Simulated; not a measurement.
# BNH (quartet): correlated methods under varied settings at scale of all distances = 1.126

Aim: run BNH (quartet) at one geometry under a spread of methods and options, and see what each costs and gives.

Computed with an electronic-structure code, Gaussian basis. Level: the settings change from run to run.

22 further runs of the same task are left out: 16 that didn't finish, 6 set aside as unsound or not needed.

### Step 1. What is computed

The geometry derives from a PBE0/def2-TZVP stationary point (not a proven minimum). All distances are scaled together.

3 atoms, charge 0, spin multiplicity 4.

Atoms are counted from 1 here; the program's logs count them from 0.

Bond lengths: B1–N2 1.650 Å, N2–H3 1.160 Å. Angles: B1–N2–H3 111.7°.

### Step 2. CASSCF(3,9)/6-31G

Input file in.yaml:

```yaml
crystal:
  periodic: [false, false, false]
  atoms:
    - {symbol: B, position_ang: [0.000000, 0.089801, 0.972611]}
    - {symbol: N, position_ang: [0.000000, -0.132437, -0.662006]}
    - {symbol: H, position_ang: [0.000000, 0.877205, -1.232597]}
basis:
  gaussian: {orbitals: 6-31G}
magnetization: {spin_polarized: false, initial_magnetization: 3}
correlation: {active_space: {window: {electrons: 3, orbitals: 9}, states: [{multiplicity: 4, weights: [1, 1, 1, 1]}]}}
output: {forces: true}
```

The run is started by

```
dft run in.yaml --threads 1 --pin off --events-out ev --progress --plain --max-ram 2393MiB
```

The log of the run:

```text
Functional definition: HF
  name "HF"
  cite "Fock, Z. Phys. 61, 126 (1930) doi:10.1007/BF01340294"
  parent pbe
  exchange = exact_x
  correlation = 0
464 factors; integrals over basis functions are off by at most 1.7e-7 eV
mean field evaluation 1: about -2161.1136 eV, gradient 9.2e0 eV
mean field evaluation 2: about -2161.1154 eV, gradient 9.2e0 eV
mean field evaluation 4: about -2162.3482 eV, gradient 2.0e0 eV
mean field evaluation 8: about -2162.5430 eV, gradient 1.8e-1 eV
mean field evaluation 16: about -2162.4124 eV, gradient 3.4e-1 eV
mean field evaluation 32: about -2162.4257 eV, gradient 2.1e-1 eV
mean field evaluation 64: about -2162.4135 eV, gradient 1.5e-3 eV
mean field -2162.54357237 eV, -79.4720104600 hartree, gradient 1.7e-6 eV, S^2 3.750000; 9 other end points of the search recorded, 0 dependent functions left out
reference -2162.54357237 eV, -79.4720104600 hartree; 8, 5 occupied and 12, 15 virtual orbitals, 464 factors
state -2162.52476295 eV, -79.4713192265 hartree
state -2162.35876371 eV, -79.4652188668 hartree
state -2157.15043141 eV, -79.2738161852 hartree
state -2157.08564435 eV, -79.2714353048 hartree
the calculation of the forces begins
Total energy: -2159.77990060 eV, -79.3704473958 hartree
Atom 0 at     0.000000     0.089801     0.972611 Å, force    -0.000000    -0.116454    -1.833796 eV/Å
Atom 1 at     0.000000    -0.132437    -0.662006 Å, force     0.000000     2.421306     0.316121 eV/Å
Atom 2 at     0.000000     0.877205    -1.232597 Å, force     0.000000    -2.304852     1.517675 eV/Å
Dipole moment:    -0.000000     0.261676     0.291040 e Å
```

It took 1.5 s on 1 thread of Arm Neoverse V1, shared host.

From the report: 84 determinants; active occupations (of the averaged states) 0.99, 0.75, 0.51, 0.50, 0.25, 0.00, 0.00, 0.00, 0.00.

### Step 3. CCSD(T) on UHF/6-31G

Input file in.yaml:

```yaml
crystal:
  periodic: [false, false, false]
  atoms:
    - {symbol: B, position_ang: [0.000000, 0.089801, 0.972611]}
    - {symbol: N, position_ang: [0.000000, -0.132437, -0.662006]}
    - {symbol: H, position_ang: [0.000000, 0.877205, -1.232597]}
basis:
  gaussian: {orbitals: 6-31G}
magnetization: {spin_polarized: true, initial_magnetization: 3}
correlation: {method: ccsd_t, electrons: outside_noble_gas}
accuracy: high
```

The command is unchanged.

The log of the run:

```text
Functional definition: HF
  name "HF"
  cite "Fock, Z. Phys. 61, 126 (1930) doi:10.1007/BF01340294"
  parent pbe
  exchange = exact_x
  correlation = 0
482 factors; integrals over basis functions are off by at most 3.7e-9 eV
mean field evaluation 1: about -2161.0218 eV, gradient 8.4e0 eV
mean field evaluation 2: about -2161.0251 eV, gradient 8.4e0 eV
mean field evaluation 4: about -2162.3834 eV, gradient 2.0e0 eV
mean field evaluation 8: about -2162.6190 eV, gradient 1.9e-1 eV
mean field evaluation 16: about -2161.0212 eV, gradient 8.4e0 eV
mean field evaluation 32: about -2162.6199 eV, gradient 5.9e-5 eV
mean field evaluation 64: about -2161.4502 eV, gradient 9.1e-2 eV
mean field evaluation 96: about -2160.8123 eV, gradient 4.0e-1 eV
mean field evaluation 128: about -2160.7579 eV, gradient 1.1e-1 eV
mean field evaluation 160: about -2162.3992 eV, gradient 2.3e0 eV
mean field evaluation 192: about -2156.8171 eV, gradient 3.6e0 eV
mean field evaluation 224: about -2159.0389 eV, gradient 1.4e-2 eV
mean field evaluation 256: about -2157.9173 eV, gradient 3.3e0 eV
mean field evaluation 288: about -2161.4498 eV, gradient 9.4e-3 eV
mean field evaluation 320: about -2158.8519 eV, gradient 5.4e-3 eV
mean field evaluation 352: about -2155.1506 eV, gradient 6.0e-1 eV
mean field evaluation 384: about -2161.4499 eV, gradient 1.8e-3 eV
mean field evaluation 416: about -2158.8519 eV, gradient 1.2e-3 eV
mean field evaluation 448: about -2162.6050 eV, gradient 5.6e-1 eV
mean field evaluation 480: about -2159.8463 eV, gradient 1.4e1 eV
mean field evaluation 512: about -2158.4829 eV, gradient 3.1e0 eV
mean field evaluation 544: about -2159.1167 eV, gradient 4.0e0 eV
mean field evaluation 576: about -2157.2375 eV, gradient 1.5e1 eV
mean field evaluation 608: about -2157.9964 eV, gradient 4.3e0 eV
mean field -2162.61990473 eV, -79.4748156225 hartree, gradient 8.3e-8 eV, S^2 3.762675; 16 other end points of the search recorded, 0 dependent functions left out
determinant -2162.61990473 eV, -79.4748156225 hartree, with singles and doubles -2166.15718617 eV, -79.6048083177 hartree
determinant -2162.50799212 eV, -79.4707029100 hartree, with singles and doubles -2165.97243296 eV, -79.5980187626 hartree
determinant -2161.44985261 eV, -79.4318170001 hartree, with singles and doubles -2165.09381449 eV, -79.5657301292 hartree
determinant -2160.75803771 eV, -79.4063932715 hartree, with singles and doubles -2164.09699113 eV, -79.5290975462 hartree
determinant -2162.61990473 eV, -79.4748156225 hartree, with singles and doubles -2166.15862392 eV, -79.6048611542 hartree
determinant -2162.50799212 eV, -79.4707029100 hartree, with singles and doubles -2165.98163778 eV, -79.5983570335 hartree
2 core orbitals not correlated: weight in the atoms' cores, before any rotation towards them, 1.000 or more for the frozen orbitals, at most 0.000 for the correlated occupied ones
reference -2162.61990473 eV, -79.4748156225 hartree; 6, 3 occupied and 12, 15 virtual orbitals, 482 factors
second order -2.94977310 eV of doubles, -0.00000000 eV of singles
cycle   1  -3.53872172 eV  change   -2.5e-6 eV  update   4.3e-6
cycle   2  -3.53872724 eV  change   -5.5e-6 eV  update   3.1e-6
cycle   3  -3.53872771 eV  change   -4.8e-7 eV  update   1.3e-6
cycle   4  -3.53872710 eV  change    6.2e-7 eV  update   5.9e-7
cycle   5  -3.53872668 eV  change    4.2e-7 eV  update   3.1e-7
cycle   6  -3.53872664 eV  change    3.9e-8 eV  update   1.7e-7
cycle   7  -3.53872675 eV  change   -1.1e-7 eV  update   1.1e-7
cycle   8  -3.53872678 eV  change   -3.6e-8 eV  update   7.0e-8
cycle   9  -3.53872678 eV  change    4.7e-9 eV  update   4.4e-8
cycle  10  -3.53872676 eV  change    2.2e-8 eV  update   3.1e-8
cycle  11  -3.53872653 eV  change    2.2e-7 eV  update   7.1e-8
cycle  12  -3.53872648 eV  change    4.9e-8 eV  update   3.2e-8
cycle  13  -3.53872648 eV  change    8.8e-9 eV  update   1.5e-8
cycle  14  -3.53872648 eV  change   -4.8e-9 eV  update   9.0e-9
cycle  15  -3.53872649 eV  change   -8.6e-9 eV  update   3.8e-9
cycle  16  -3.53872649 eV  change   -3.1e-9 eV  update   1.7e-9
cycle  17  -3.53872649 eV  change   -1.5e-9 eV  update  8.4e-10
cycle  18  -3.53872649 eV  change   5.1e-11 eV  update  3.3e-10
perturbative correction -0.09095370 eV, -0.0033424869 hartree
Total energy: -2166.24958493 eV, -79.6082039094 hartree
```

It took 1.6 s on 1 thread of Arm Neoverse V1, shared host.

From the report: ⟨S²⟩ of the determinant 3.763 (pure quartet: 3.75); correlation -3.6297 eV; T1 0.029; largest double amplitude 0.04.

### Step 4. MRCISD+Q(7,6)/6-31G

Changes to in.yaml since step 3:

```diff
@@ -8,4 +8,4 @@
   gaussian: {orbitals: 6-31G}
-magnetization: {spin_polarized: true, initial_magnetization: 3}
-correlation: {method: ccsd_t, electrons: outside_noble_gas}
+magnetization: {spin_polarized: false, initial_magnetization: 3}
+correlation: {method: fic_mrcisd_q, electrons: outside_noble_gas, active_space: {window: {electrons: 7, orbitals: 6}}}
 accuracy: high
```

Launched as before.

The log of the run:

```text
Functional definition: HF
  name "HF"
  cite "Fock, Z. Phys. 61, 126 (1930) doi:10.1007/BF01340294"
  parent pbe
  exchange = exact_x
  correlation = 0
482 factors; integrals over basis functions are off by at most 3.7e-9 eV
mean field evaluation 1: about -2161.1136 eV, gradient 9.2e0 eV
mean field evaluation 2: about -2161.1154 eV, gradient 9.2e0 eV
mean field evaluation 4: about -2162.3482 eV, gradient 2.0e0 eV
mean field evaluation 8: about -2162.5430 eV, gradient 1.8e-1 eV
mean field evaluation 16: about -2162.5436 eV, gradient 2.7e-8 eV
mean field evaluation 32: about -2162.5436 eV, gradient 3.5e-3 eV
mean field evaluation 64: about -2162.5417 eV, gradient 4.1e-1 eV
mean field -2162.54357240 eV, -79.4720104610 hartree, gradient 2.7e-8 eV, S^2 3.750000; 9 other end points of the search recorded, 0 dependent functions left out
reference -2162.54357240 eV, -79.4720104610 hartree; 8, 5 occupied and 12, 15 virtual orbitals, 482 factors
state -2163.31943426 eV, -79.5005228586 hartree
contracted CI cycle   1: correlation 0.00000000 eV, 0.0000000000 hartree, residual 1.30e1 eV
contracted CI cycle   2: correlation -2.51355968 eV, -0.0923716145 hartree, residual 3.13e0 eV
contracted CI cycle   3: correlation -2.70037688 eV, -0.0992370200 hartree, residual 1.02e0 eV
contracted CI cycle   4: correlation -2.72452133 eV, -0.1001243121 hartree, residual 4.07e-1 eV
contracted CI cycle   5: correlation -2.72868198 eV, -0.1002772132 hartree, residual 1.65e-1 eV
contracted CI cycle   6: correlation -2.72935348 eV, -0.1003018905 hartree, residual 6.97e-2 eV
contracted CI cycle   7: correlation -2.72946458 eV, -0.1003059731 hartree, residual 2.91e-2 eV
contracted CI cycle   8: correlation -2.72948510 eV, -0.1003067273 hartree, residual 1.32e-2 eV
contracted CI cycle   9: correlation -2.72949031 eV, -0.1003069187 hartree, residual 7.16e-3 eV
contracted CI cycle  10: correlation -2.72949180 eV, -0.1003069735 hartree, residual 3.72e-3 eV
contracted CI cycle  11: correlation -2.72949215 eV, -0.1003069865 hartree, residual 1.65e-3 eV
contracted CI cycle  12: correlation -2.72949221 eV, -0.1003069887 hartree, residual 6.55e-4 eV
contracted CI cycle  13: correlation -2.72949222 eV, -0.1003069890 hartree, residual 2.40e-4 eV
contracted CI cycle  14: correlation -2.72949222 eV, -0.1003069890 hartree, residual 8.51e-5 eV
contracted CI cycle  15: correlation -2.72949222 eV, -0.1003069890 hartree, residual 2.88e-5 eV
contracted CI cycle  16: correlation -2.72949222 eV, -0.1003069890 hartree, residual 1.01e-5 eV
state -2163.31943426 eV, -79.5005228586 hartree; corrected -2166.21724770 eV, -79.6070155383 hartree
state -2163.22873501 eV, -79.4971897224 hartree
contracted CI cycle   1: correlation 0.00000000 eV, 0.0000000000 hartree, residual 1.32e1 eV
contracted CI cycle   2: correlation -2.59749689 eV, -0.0954562500 hartree, residual 3.24e0 eV
contracted CI cycle   3: correlation -2.80168510 eV, -0.1029600285 hartree, residual 1.06e0 eV
contracted CI cycle   4: correlation -2.82665535 eV, -0.1038776680 hartree, residual 3.70e-1 eV
contracted CI cycle   5: correlation -2.82949773 eV, -0.1039821236 hartree, residual 1.20e-1 eV
contracted CI cycle   6: correlation -2.82979209 eV, -0.1039929411 hartree, residual 4.25e-2 eV
contracted CI cycle   7: correlation -2.82983425 eV, -0.1039944906 hartree, residual 1.88e-2 eV
contracted CI cycle   8: correlation -2.82984385 eV, -0.1039948432 hartree, residual 9.07e-3 eV
contracted CI cycle   9: correlation -2.82984605 eV, -0.1039949242 hartree, residual 4.12e-3 eV
contracted CI cycle  10: correlation -2.82984645 eV, -0.1039949389 hartree, residual 1.61e-3 eV
contracted CI cycle  11: correlation -2.82984651 eV, -0.1039949410 hartree, residual 6.67e-4 eV
contracted CI cycle  12: correlation -2.82984652 eV, -0.1039949413 hartree, residual 2.83e-4 eV
contracted CI cycle  13: correlation -2.82984652 eV, -0.1039949414 hartree, residual 1.23e-4 eV
contracted CI cycle  14: correlation -2.82984652 eV, -0.1039949414 hartree, residual 5.41e-5 eV
contracted CI cycle  15: correlation -2.82984652 eV, -0.1039949414 hartree, residual 2.26e-5 eV
contracted CI cycle  16: correlation -2.82984652 eV, -0.1039949414 hartree, residual 8.81e-6 eV
contracted CI cycle  17: correlation -2.82984652 eV, -0.1039949414 hartree, residual 3.21e-6 eV
state -2163.22873501 eV, -79.4971897224 hartree; corrected -2166.24213160 eV, -79.6079300048 hartree
state -2163.22873501 eV, -79.4971897224 hartree; corrected -2166.24213160 eV, -79.6079300048 hartree
the orbitals are reached from a further start. From the first start the search ends at -2163.31943230 eV, -79.5005227865 hartree
WARN: the results are in doubt because another end's mean lies 0.091 eV lower, and its corrected mean 0.025 eV higher
Total energy: -2166.24213160 eV, -79.6079300048 hartree
In doubt: another end's mean lies 0.091 eV lower, and its corrected mean 0.025 eV higher
```

Run time: 2 s. Hardware: 1 thread of Arm Neoverse V1, shared host.

From the report: 55 determinants; active occupations 2.00, 1.97, 1.00, 1.00, 1.00, 0.03. The program marks this result as in doubt; its last lines say why.

(Continued in part 2 of 2.)
